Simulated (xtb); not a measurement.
xtb input (GFN2-xTB):

```bash
xtb mol.xyz --gfn 2 --sp --chrg -1 --uhf 1
```
mol.xyz:
```
3

Si     0.13481390    -0.00182868     0.00000152
H     -0.95884006    -1.10354087     0.01036727
H     -0.92855461     1.12914243    -0.01038861
```

Output:

```
-----------------------------------------------------------
     |                   =====================                   |
     |                           x T B                           |
     |                   =====================                   |
     |                         S. Grimme                         |
     |          Mulliken Center for Theoretical Chemistry        |
     |                    University of Bonn                     |
      -----------------------------------------------------------

   xtb is free software: you can redistribute it and/or modify it under
   the terms of the GNU Lesser General Public License as published by
   the Free Software Foundation, either version 3 of the License, or
   (at your option) any later version.

   xtb is distributed in the hope that it will be useful,
   but WITHOUT ANY WARRANTY; without even the implied warranty of
   MERCHANTABILITY or FITNESS FOR A PARTICULAR PURPOSE.  See the
   GNU Lesser General Public License for more details.

   Cite this work as:
   * C. Bannwarth, E. Caldeweyher, S. Ehlert, A. Hansen, P. Pracht,
     J. Seibert, S. Spicher, S. Grimme, WIREs Comput. Mol. Sci., 2020, 11,
     e01493. DOI: 10.1002/wcms.1493

   for GFN2-xTB:
   * C. Bannwarth, S. Ehlert and S. Grimme., J. Chem. Theory Comput., 2019,
     15, 1652-1671. DOI: 10.1021/acs.jctc.8b01176
   for GFN1-xTB:
   * S. Grimme, C. Bannwarth, P. Shushkov, J. Chem. Theory Comput., 2017,
     13, 1989-2009. DOI: 10.1021/acs.jctc.7b00118
   for GFN0-xTB:
   * P. Pracht, E. Caldeweyher, S. Ehlert, S. Grimme, ChemRxiv, 2019, preprint.
     DOI: 10.26434/chemrxiv.8326202.v1
   for GFN-FF:
   * S. Spicher and S. Grimme, Angew. Chem. Int. Ed., 2020, 59, 15665-15673.
     DOI: 10.1002/anie.202004239

   for ALPB and GBSA implicit solvation:
   * S. Ehlert, M. Stahn, S. Spicher, S. Grimme, J. Chem. Theory Comput.,
     2021, 17, 4250-4261. DOI: 10.1021/acs.jctc.1c00471

   for ddCOSMO and CPCM-X implicit solvation:
   * M. Stahn, S. Ehlert, S. Grimme, J. Phys. Chem. A,
     2023, XX, XXXX-XXXX. DOI: 10.1021/acs.jpca.3c04382

   for DFT-D4:
   * E. Caldeweyher, C. Bannwarth and S. Grimme, J. Chem. Phys., 2017,
     147, 034112. DOI: 10.1063/1.4993215
   * E. Caldeweyher, S. Ehlert, A. Hansen, H. Neugebauer, S. Spicher,
     C. Bannwarth and S. Grimme, J. Chem. Phys., 2019, 150, 154122.
     DOI: 10.1063/1.5090222
   * E. Caldeweyher, J.-M. Mewes, S. Ehlert and S. Grimme, Phys. Chem. Chem. Phys.
     2020, 22, 8499-8512. DOI: 10.1039/D0CP00502A

   for sTDA-xTB:
   * S. Grimme and C. Bannwarth, J. Chem. Phys., 2016, 145, 054103.
     DOI: 10.1063/1.4959605

   in the mass-spec context:
   * V. Asgeirsson, C. Bauer and S. Grimme, Chem. Sci., 2017, 8, 4879.
     DOI: 10.1039/c7sc00601b
   * J. Koopman and S. Grimme, ACS Omega 2019, 4, 12, 15120-15133.
     DOI: 10.1021/acsomega.9b02011

   for metadynamics refer to:
   * S. Grimme, J. Chem. Theory Comput., 2019, 155, 2847-2862
     DOI: 10.1021/acs.jctc.9b00143

   for SPH calculations refer to:
   * S. Spicher and S. Grimme, J. Chem. Theory Comput., 2021, 17, 1701-1714
     DOI: 10.1021/acs.jctc.0c01306

   for ONIOM refer to:
   * C. Plett, A. Katbashev, S. Ehlert, S. Grimme, M. Bursch,
     Phys. Chem. Chem. Phys., 2023, 25, 17860-17868. DOI: 10.1039/D3CP02178E

   for DIPRO refer to:
   * J. Kohn, N. Gildemeister, S. Grimme, D. Fazzi, A. Hansen,
     J. Chem. Phys., 2023, just accepted.

   for PTB refer to:
   * S. Grimme, M. Mueller, A. Hansen, J. Chem. Phys., 2023, 158, 124111.
     DOI: 10.1063/5.0137838

   with help from (in alphabetical order)
   P. Atkinson, C. Bannwarth, F. Bohle, G. Brandenburg, E. Caldeweyher
   M. Checinski, S. Dohm, S. Ehlert, S. Ehrlich, I. Gerasimov, C. Hölzer
   A. Katbashev, J. Kohn, J. Koopman, C. Lavigne, S. Lehtola, F. März, M. Müller,
   F. Musil, H. Neugebauer, J. Pisarek, C. Plett, P. Pracht, F. Pultar,
   J. Seibert, P. Shushkov, S. Spicher, M. Stahn, M. Steiner, T. Strunk,
   J. Stückrath, T. Rose, and J. Unsleber

   ID    Z sym.   atoms
    1   14 Si     1
    2    1 H      2, 3

           -------------------------------------------------
          |                Calculation Setup                |
           -------------------------------------------------

           -------------------------------------------------
          |                 G F N 2 - x T B                 |
           -------------------------------------------------

        Reference                      10.1021/acs.jctc.8b01176
      * Hamiltonian:
        H0-scaling (s, p, d)           1.850000    2.230000    2.230000
        zeta-weighting                 0.500000
      * Dispersion:
        s8                             2.700000
        a1                             0.520000
        a2                             5.000000
        s9                             5.000000
      * Repulsion:
        kExp                           1.500000    1.000000
        rExp                           1.000000
      * Coulomb:
        alpha                          2.000000
        third order                    shell-resolved
        anisotropic                    true
        a3                             3.000000
        a5                             4.000000
        cn-shift                       1.200000
        cn-exp                         4.000000
        max-rad                        5.000000

          ...................................................
          :                      SETUP                      :
          :.................................................:
          :  # basis functions                  12          :
          :  # atomic orbitals                  11          :
          :  # shells                            5          :
          :  # electrons                         7          :
          :  max. iterations                   250          :
          :  Hamiltonian                  GFN2-xTB          :
          :  restarted?                      false          :
          :  GBSA solvation                  false          :
          :  PC potential                    false          :
          :  electronic temp.          300.0000000     K    :
          :  accuracy                    1.0000000          :
          :  -> integral cutoff          0.2500000E+02      :
          :  -> integral neglect         0.1000000E-07      :
          :  -> SCF convergence          0.1000000E-05 Eh   :
          :  -> wf. convergence          0.1000000E-03 e    :
          :  Broyden damping             0.4000000          :
          :  net charge                         -1          :
          :  unpaired electrons                  1          :
          ...................................................

 iter      E             dE          RMSdq      gap      omega  full diag
   1     -2.7689198 -0.276892E+01  0.126E+01    2.71       0.0  T
   2     -2.7749671 -0.604730E-02  0.772E+00    2.64       1.0  T
   3     -2.7755343 -0.567176E-03  0.149E+00    2.55       1.0  T
   4     -2.7758775 -0.343244E-03  0.194E-01    2.56       1.0  T
   5     -2.7758858 -0.828671E-05  0.131E-01    2.56       1.0  T
   6     -2.7758904 -0.461438E-05  0.577E-02    2.56       1.0  T
   7     -2.7758927 -0.232367E-05  0.136E-02    2.57       4.2  T
   8     -2.7758927  0.995357E-08  0.839E-03    2.57       6.9  T
   9     -2.7758928 -0.497726E-07  0.276E-04    2.57     209.2  T
  10     -2.7758928 -0.879741E-12  0.172E-04    2.57     335.7  T

   *** convergence criteria satisfied after 10 iterations ***

         #    Occupation            Energy/Eh            Energy/eV
      -------------------------------------------------------------
         1        2.0000           -0.2804296              -7.6309
         2        2.0000           -0.1449578              -3.9445
         3        2.0000           -0.0498112              -1.3554
         4        1.0000            0.0092970               0.2530 (HOMO)
         5                          0.1038170               2.8250 (LUMO)
         6                          0.1988058               5.4098
         7                          0.2639043               7.1812
         8                          0.2778903               7.5618
         9                          0.2812903               7.6543
       ...                                ...                  ...
        11                          0.8539159              23.2362
      -------------------------------------------------------------
                  HL-Gap            0.0945200 Eh            2.5720 eV
             Fermi-level            0.0181500 Eh            0.4939 eV

 SCC (total)                   0 d,  0 h,  0 min,  0.003 sec
 SCC setup                      ...        0 min,  0.000 sec (  7.568%)
 Dispersion                     ...        0 min,  0.000 sec (  1.219%)
 classical contributions        ...        0 min,  0.000 sec (  0.807%)
 integral evaluation            ...        0 min,  0.000 sec ( 13.326%)
 iterations                     ...        0 min,  0.002 sec ( 58.274%)
 molecular gradient             ...        0 min,  0.000 sec ( 10.774%)
 printout                       ...        0 min,  0.000 sec (  6.063%)

         :::::::::::::::::::::::::::::::::::::::::::::::::::::
         ::                     SUMMARY                     ::
         :::::::::::::::::::::::::::::::::::::::::::::::::::::
         :: total energy              -2.767129612775 Eh    ::
         :: gradient norm              0.042494704970 Eh/a0 ::
         :: HOMO-LUMO gap              2.572021450138 eV    ::
         ::.................................................::
         :: SCC energy                -2.775892765379 Eh    ::
         :: -> isotropic ES            0.132718620153 Eh    ::
         :: -> anisotropic ES         -0.006414166363 Eh    ::
         :: -> anisotropic XC          0.000674635299 Eh    ::
         :: -> dispersion             -0.002086415593 Eh    ::
         :: repulsion energy           0.008763152604 Eh    ::
         :: add. restraining           0.000000000000 Eh    ::
         :: total charge              -1.000000000000 e     ::
         :::::::::::::::::::::::::::::::::::::::::::::::::::::

           -------------------------------------------------
          |                Property Printout                |
           -------------------------------------------------

    * Orbital Energies and Occupations

         #    Occupation            Energy/Eh            Energy/eV
      -------------------------------------------------------------
         1        2.0000           -0.2804296              -7.6309
         2        2.0000           -0.1449578              -3.9445
         3        2.0000           -0.0498112              -1.3554
         4        1.0000            0.0092970               0.2530 (HOMO)
         5                          0.1038170               2.8250 (LUMO)
         6                          0.1988058               5.4098
         7                          0.2639043               7.1812
         8                          0.2778903               7.5618
         9                          0.2812903               7.6543
        10                          0.6626735              18.0323
        11                          0.8539159              23.2362
      -------------------------------------------------------------
                  HL-Gap            0.0945200 Eh            2.5720 eV
             Fermi-level            0.0181500 Eh            0.4939 eV

     #   Z          covCN         q      C6AA      α(0)
     1  14 Si       1.756    -0.325   223.095    31.745
     2   1 H        0.878    -0.337    30.399     8.632
     3   1 H        0.878    -0.337    30.399     8.632

 Mol. C6AA /au·bohr⁶  :        660.888478
 Mol. C8AA /au·bohr⁸  :      26724.804936
Note: The following floating-point exceptions are signalling: IEEE_DENORMAL
normal termination of xtb
 Mol. α(0) /au        :         49.008258

Wiberg/Mayer (AO) data.
largest (>0.10) Wiberg bond orders for each atom

 ---------------------------------------------------------------------------
     #   Z sym  total        # sym  WBO       # sym  WBO       # sym  WBO
 ---------------------------------------------------------------------------
     1  14 Si   1.735 --     2 H    0.867     3 H    0.867
     2   1 H    0.886 --     1 Si   0.867
     3   1 H    0.886 --     1 Si   0.867
 ---------------------------------------------------------------------------

Topologies differ in total number of bonds
Writing topology from bond orders to xtbtopo.mol

molecular dipole:
                 x           y           z       tot (Debye)
 q only:        1.121      -0.015       0.000
   full:       -0.229       0.003      -0.000       0.582
molecular quadrupole (traceless):
                xx          xy          yy          xz          yz          zz
 q only:       -0.666      -0.017      -1.920       0.001       0.042       2.586
  q+dip:       -0.417      -0.013      -1.357       0.000       0.029       1.773
   full:       -2.338       0.032       0.002       0.000       0.022       2.335

           -------------------------------------------------
          | TOTAL ENERGY               -2.767129612775 Eh   |
          | GRADIENT NORM               0.042494704970 Eh/α |
          | HOMO-LUMO GAP               2.572021450138 eV   |
           -------------------------------------------------

------------------------------------------------------------------------
------------------------------------------------------------------------
 total:
 SCF:
```
